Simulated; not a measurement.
WC in space group P-6m2 (No. 187; W on 1a, C on 1f), r²SCAN (plane waves, PAW), all energies at zero smearing, with the estimated change up to a 700 eV cutoff added, with one set of potentials and settings (totals compare only within such a set). Cell of 2 atoms (1 W, 1 C): -10650.282 eV.

| element | reference phase | E (eV/atom) |
|---|---|---|
| W | Im-3m, 1 atoms in the cell | -10398.2538 |
| C | P6_3/mmc, 4 atoms in the cell | -251.6688 |

Formation energy per atom, worked out: (-10650.282 − 1×(-10398.2538) − 1×(-251.6688))/2 = -0.180 eV/atom (-17 kJ per mol of atoms), at 0 K, without zero-point energy or fitted corrections.

Measured, for comparison: ΔH_f (eV/atom) -0.21 [room temperature; 298 K; as given in Amanda Wang, Ryan Kingsbury, Matthew McDermott et al., Scientific Reports (2021), doi:10.1038/s41598-021-94550-5] against -0.18. The calculation is for a static lattice.

Symmetry was held in the r²SCAN relaxation. No spin polarisation was allowed. The references are the lowest solids computed at this level, not always the standard phases. Scalar-relativistic: spin–orbit coupling is off unless named, which matters more the heavier the elements.

Potentials: the earlier of the program's two PAW sets. The files were generated under PBE; for other functionals the program regenerates the frozen cores, and for LDA and PBEsol the local potential too.
